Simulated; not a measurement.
# BH₂+ (triplet): one geometry, many settings at distance B1–H2 = 4.357 Å

Aim: run BH₂+ (triplet) at one geometry under a spread of methods and options, and see what each costs and gives.

Program: an electronic-structure code, Gaussian basis. Level of theory: the settings change from run to run. These are calculated values, not measurements.

12 further runs of the same task are left out: 9 that didn't finish, 3 set aside as unsound or not needed.

## 1. The system

The geometry derives from a PBE0/def2-TZVP stationary point (not a proven minimum). One bond is set to the value named and the two fragments are kept rigid.

3 atoms, charge 1, spin multiplicity 3.

Atoms are counted from 1 here; the program's logs count them from 0.

Bond lengths: B1–H3 1.291 Å.

## 2. CASSCF(4,6)/cc-pVDZ

in.yaml

```yaml
crystal:
  periodic: [false, false, false]
  atoms:
    - {symbol: B, position_ang: [0.000000, -0.132622, -0.370527]}
    - {symbol: H, position_ang: [0.000000, 2.265656, 3.267015]}
    - {symbol: H, position_ang: [0.000000, -0.843178, 0.707195]}
basis:
  gaussian: {orbitals: cc-pVDZ}
total_charge: 1
magnetization: {spin_polarized: false, initial_magnetization: 2}
correlation: {active_space: {window: {electrons: 4, orbitals: 6}, states: [{multiplicity: 3, weights: [1, 1]}, {multiplicity: 5, weights: [1]}]}}
accuracy: high
output: {forces: true}
```

The run is started by

```
$ dft run in.yaml --threads 1 --pin off --events-out ev --progress --plain --max-ram 2393MiB
```

What it wrote:

```text
Functional definition: HF
  name "HF"
  cite "Fock, Z. Phys. 61, 126 (1930) doi:10.1007/BF01340294"
  parent pbe
  exchange = exact_x
  correlation = 0
416 factors; integrals over basis functions are off by at most 2.6e-9 eV
mean field evaluation 1: about -687.6806 eV, gradient 7.3e0 eV
mean field evaluation 2: about -687.6805 eV, gradient 7.3e0 eV
mean field evaluation 4: about -688.3188 eV, gradient 3.3e0 eV
mean field evaluation 8: about -688.7303 eV, gradient 2.6e-1 eV
mean field -688.73296622 eV, -25.3104696687 hartree, gradient 1.9e-8 eV, S^2 2.000000; 0 other end points of the search recorded, 0 dependent functions left out
reference -688.73296622 eV, -25.3104696687 hartree; 4, 2 occupied and 20, 22 virtual orbitals, 416 factors
state -689.53205128 eV, -25.3398355031 hartree
state -686.24079837 eV, -25.2188841892 hartree
state -683.07389333 eV, -25.1025025758 hartree
the calculation of the forces begins
Total energy: -686.28224766 eV, -25.2204074227 hartree
Atom 0 at     0.000000    -0.132622    -0.370527 Å, force     0.000000     0.485503    -0.724356 eV/Å
Atom 1 at     0.000000     2.265656     3.267015 Å, force     0.000000    -0.003841    -0.005911 eV/Å
Atom 2 at     0.000000    -0.843178     0.707195 Å, force    -0.000000    -0.481661     0.730267 eV/Å
Dipole moment:    -0.000002    -0.407352    -0.406152 e Å
```

It took 1.8 s on 1 thread of Intel Xeon Platinum 8259CL at 2.50GHz, shared host.

From the report: 225 determinants; active occupations (of the averaged states) 1.61, 1.00, 0.69, 0.67, 0.02, 0.01.

## 3. CCSDT on ROHF/def2-mTZVP

in.yaml

```yaml
crystal:
  periodic: [false, false, false]
  atoms:
    - {symbol: B, position_ang: [0.000000, -0.132622, -0.370527]}
    - {symbol: H, position_ang: [0.000000, 2.265656, 3.267015]}
    - {symbol: H, position_ang: [0.000000, -0.843178, 0.707195]}
basis:
  gaussian: {orbitals: def2-mTZVP}
total_charge: 1
magnetization: {spin_polarized: false, initial_magnetization: 2}
correlation: {method: ccsdt, electrons: all}
```

The command is unchanged.

What it wrote (excerpt; [...] marks lines left out):

```text
Functional definition: HF
  name "HF"
  cite "Fock, Z. Phys. 61, 126 (1930) doi:10.1007/BF01340294"
  parent pbe
[...]
406 factors; integrals over basis functions are off by at most 2.4e-7 eV
[...]
mean field -688.77403878 eV, -25.3119790574 hartree, gradient 8.5e-7 eV, S^2 2.000000; 0 other end points of the search recorded, 0 dependent functions left out
reference -688.77403878 eV, -25.3119790574 hartree; 4, 2 occupied and 21, 23 virtual orbitals, 406 factors
second order -1.19778453 eV of doubles, -0.02064426 eV of singles
cycle   1  -1.46380521 eV  change   -2.4e-1 eV  update   4.4e-2
[...]
cycle  12  -1.67355950 eV  change    3.0e-7 eV  update   2.8e-7
Total energy: -690.44759828 eV, -25.3734812346 hartree
```

Wall time 1.4 s (1 thread of Intel Xeon Platinum 8259CL at 2.50GHz, shared host).

From the report: correlation -1.6736 eV; T1 0.028; largest double amplitude 0.07.

## 4. CASCI(2,5)/STO-3G

in.yaml: that of step 3 with these lines changed.

```diff
@@ -7,5 +7,7 @@
 basis:
-  gaussian: {orbitals: def2-mTZVP}
+  gaussian: {orbitals: STO-3G}
 total_charge: 1
 magnetization: {spin_polarized: false, initial_magnetization: 2}
-correlation: {method: ccsdt, electrons: all}
+correlation: {active_space: {window: {electrons: 2, orbitals: 5}, fixed_orbitals: true}}
+scf: {lower_state_search: full}
+output: {forces: true}
```

Same command.

What it wrote (excerpt; [...] marks lines left out):

```text
Functional definition: HF
  name "HF"
  cite "Fock, Z. Phys. 61, 126 (1930) doi:10.1007/BF01340294"
  parent pbe
[...]
80 factors; integrals over basis functions are off by at most 1.8e-5 eV
[...]
mean field -679.87996976 eV, -24.9851280494 hartree, gradient 2.5e-7 eV, S^2 2.000000; 4 other end points of the search recorded, 0 dependent functions left out
reference -679.87996976 eV, -24.9851280494 hartree; 4, 2 occupied and 3, 5 virtual orbitals, 80 factors
state -679.87997181 eV, -24.9851281248 hartree
[...]
Total energy: -679.87997181 eV, -24.9851281248 hartree
Atom 0 at     0.000000    -0.132622    -0.370527 Å, force     0.000000    -1.283581     1.947808 eV/Å
Atom 1 at     0.000000     2.265656     3.267015 Å, force     0.000000    -0.000105    -0.000306 eV/Å
Atom 2 at     0.000000    -0.843178     0.707195 Å, force    -0.000000     1.283686    -1.947502 eV/Å
Dipole moment:    -0.000000    -0.310855    -0.567596 e Å
```

Run time: 0.09 s. Hardware: 1 thread of Intel Xeon Platinum 8259CL at 2.50GHz, shared host.

From the report: 17 determinants; active occupations 1.00, 1.00, 0.00, 0.00, 0.00. 

## 5. CCSDT(Q) on UHF/STO-3G

in.yaml

```yaml
crystal:
  periodic: [false, false, false]
  atoms:
    - {symbol: B, position_ang: [0.000000, -0.132622, -0.370527]}
    - {symbol: H, position_ang: [0.000000, 2.265656, 3.267015]}
    - {symbol: H, position_ang: [0.000000, -0.843178, 0.707195]}
basis:
  gaussian: {orbitals: STO-3G, fitting: {mean_field: def2-universal-jkfit}}
total_charge: 1
magnetization: {spin_polarized: true, initial_magnetization: 2}
correlation: {method: ccsdt_q, electrons: all}
output: {forces: true}
```

Same command.

What it wrote (excerpt; [...] marks lines left out):

```text
Functional definition: HF
  name "HF"
  cite "Fock, Z. Phys. 61, 126 (1930) doi:10.1007/BF01340294"
  parent pbe
[...]
111 factors; integrals over basis functions are off by at most 8.0e-3 eV
[...]
mean field -679.91899994 eV, -24.9865623820 hartree, gradient 2.3e-7 eV, S^2 2.006349; 0 other end points of the search recorded, 0 dependent functions left out
reference -679.91899994 eV, -24.9865623820 hartree; 4, 2 occupied and 3, 5 virtual orbitals, 111 factors
second order -0.49317281 eV of doubles, -0.00000000 eV of singles
cycle   1  -0.68808462 eV  change   -1.9e-1 eV  update   4.4e-2
[...]
cycle  11  -0.88712518 eV  change   -6.0e-7 eV  update   2.1e-7
perturbative correction -0.00000801 eV, -0.0000002945 hartree
[...]
Total energy: -680.80613313 eV, -25.0191639255 hartree
Atom 0 at     0.000000    -0.132622    -0.370527 Å, force     0.000000    -0.499625     0.758808 eV/Å
Atom 1 at     0.000000     2.265656     3.267015 Å, force     0.000000    -0.000149    -0.000354 eV/Å
Atom 2 at     0.000000    -0.843178     0.707195 Å, force    -0.000000     0.499773    -0.758454 eV/Å
Dipole moment:    -0.000000    -0.322063    -0.550592 e Å
```

It took 2.1 s on 1 thread of Intel Xeon Platinum 8259CL at 2.50GHz, shared host.

From the report: ⟨S²⟩ of the determinant 2.006 (pure triplet: 2.00); correlation -0.8871 eV; T1 0.015; largest double amplitude 0.08.

## 6. BCCD(T) on UHF/cc-pVDZ

in.yaml

```yaml
crystal:
  periodic: [false, false, false]
  atoms:
    - {symbol: B, position_ang: [0.000000, -0.132622, -0.370527]}
    - {symbol: H, position_ang: [0.000000, 2.265656, 3.267015]}
    - {symbol: H, position_ang: [0.000000, -0.843178, 0.707195]}
basis:
  gaussian: {orbitals: cc-pVDZ, point_charges: [{charge: -0.50, position_ang: [3.641, 0.791, -0.221]}]}
total_charge: 1
magnetization: {spin_polarized: true, initial_magnetization: 2}
correlation: {method: bccd_t, electrons: outside_noble_gas}
output: {forces: true}
```

The command is unchanged.

What it wrote (excerpt; [...] marks lines left out):

```text
Functional definition: HF
  name "HF"
  cite "Fock, Z. Phys. 61, 126 (1930) doi:10.1007/BF01340294"
  parent pbe
[...]
220 factors; integrals over basis functions are off by at most 8.3e-4 eV
[...]
mean field -690.70262122 eV, -25.3828531547 hartree, gradient 7.6e-7 eV, S^2 2.008310; 2 other end points of the search recorded, 0 dependent functions left out
determinant -690.70262122 eV, -25.3828531547 hartree, with singles and doubles -691.98350938 eV, -25.4299249264 hartree
determinant -687.44357637 eV, -25.2630854656 hartree, with singles and doubles -688.64774760 eV, -25.3073379421 hartree
determinant -687.33749528 eV, -25.2591870574 hartree, with singles and doubles -688.53370080 eV, -25.3031467995 hartree
1 core orbitals not correlated: weight in the atoms' cores, before any rotation towards them, 1.000 or more for the frozen orbitals, at most 0.000 for the correlated occupied ones
reference -690.70262122 eV, -25.3828531547 hartree; 3, 1 occupied and 20, 22 virtual orbitals, 220 factors
second order -0.86458755 eV of doubles, -0.00000000 eV of singles
cycle   1  -1.26133454 eV  change   -6.8e-2 eV  update   1.7e-2
[...]
cycle  10  -1.27039884 eV  change    4.0e-7 eV  update   9.6e-7
perturbative correction -0.01590863 eV, -0.0005846315 hartree
[...]
Total energy: -691.98892870 eV, -25.4301240827 hartree
Atom 0 at     0.000000    -0.132622    -0.370527 Å, force     0.444547    -0.542433     1.022778 eV/Å
Atom 1 at     0.000000     2.265656     3.267015 Å, force    -0.000022    -0.003077    -0.004979 eV/Å
Atom 2 at     0.000000    -0.843178     0.707195 Å, force     0.055648     0.683264    -1.013708 eV/Å
Dipole moment:     0.049466    -0.338117    -0.493809 e Å
```

Run time: 0.99 s. Hardware: 1 thread of Intel Xeon Platinum 8259CL at 2.50GHz, shared host.

From the report: ⟨S²⟩ of the determinant 2.008 (pure triplet: 2.00); correlation -1.2863 eV; largest double amplitude 0.07.

## 7. CCSDT on ROHF/cc-pVTZ-DK

in.yaml

```yaml
crystal:
  periodic: [false, false, false]
  atoms:
    - {symbol: B, position_ang: [0.000000, -0.132622, -0.370527]}
    - {symbol: H, position_ang: [0.000000, 2.265656, 3.267015]}
    - {symbol: H, position_ang: [0.000000, -0.843178, 0.707195]}
basis:
  gaussian: {orbitals: cc-pVTZ-DK}
total_charge: 1
magnetization: {spin_polarized: false, initial_magnetization: 2}
correlation: {method: ccsdt, electrons: outside_noble_gas}
accuracy: high
```

The command is unchanged.

What it wrote (excerpt; [...] marks lines left out):

```text
Functional definition: HF
  name "HF"
  cite "Fock, Z. Phys. 61, 126 (1930) doi:10.1007/BF01340294"
  parent pbe
[...]
738 factors; integrals over basis functions are off by at most 3.6e-9 eV
[...]
mean field -689.04279020 eV, -25.3218554900 hartree, gradient 5.2e-8 eV, S^2 2.000000; 0 other end points of the search recorded, 0 dependent functions left out
[...]
1 core orbitals not correlated: weight in the atoms' cores, before any rotation towards them, 1.000 or more for the frozen orbitals, at most 0.000 for the correlated occupied ones
reference -689.04279020 eV, -25.3218554900 hartree; 3, 1 occupied and 54, 56 virtual orbitals, 738 factors
second order -1.06566508 eV of doubles, -0.02090389 eV of singles
cycle   1  -1.31358886 eV  change   -2.3e-1 eV  update   4.4e-2
[...]
cycle  22  -1.51479175 eV  change   3.1e-11 eV  update  4.2e-10
Total energy: -690.55758195 eV, -25.3775230600 hartree
Relativity: scalar
```

It took 14 s on 1 thread of Intel Xeon Platinum 8259CL at 2.50GHz, shared host; peak memory 0.36 GiB.

From the report: correlation -1.5148 eV; T1 0.031; largest double amplitude 0.07.

## 8. The runs in one table

| level | correlated | functions | energy (eV) | time |
| --- | --- | --- | --- | --- |
| CASSCF(4,6)/cc-pVDZ (mean of several states) |  | 24 | -686.2822 | 1.8 s |
| CCSDT on ROHF/def2-mTZVP | all | 25 | -690.4476 | 1.4 s |
| CASCI(2,5)/STO-3G |  | 7 | -679.8800 | 0.09 s |
| CCSDT(Q) on UHF/STO-3G | all | 7 | -680.8061 | 2.1 s |
| BCCD(T) on UHF/cc-pVDZ (beside a point charge) | outside noble gas | 24 | -691.9889 | 0.99 s |
| CCSDT on ROHF/cc-pVTZ-DK | outside noble gas | 58 | -690.5576 | 14 s |

## 9. What came out

```
quantity                           value
    runs                               6
quickest       CASCI(2,5)/STO-3G, 0.09 s
 slowest  CCSDT on ROHF/cc-pVTZ-DK, 14 s
```

In words: Total energies in different bases, with other cores or another treatment of relativity can't be set against each other. CCSDT on ROHF/cc-pVTZ-DK took 150 times as long as CASCI(2,5)/STO-3G; the jobs differ in more than the method.
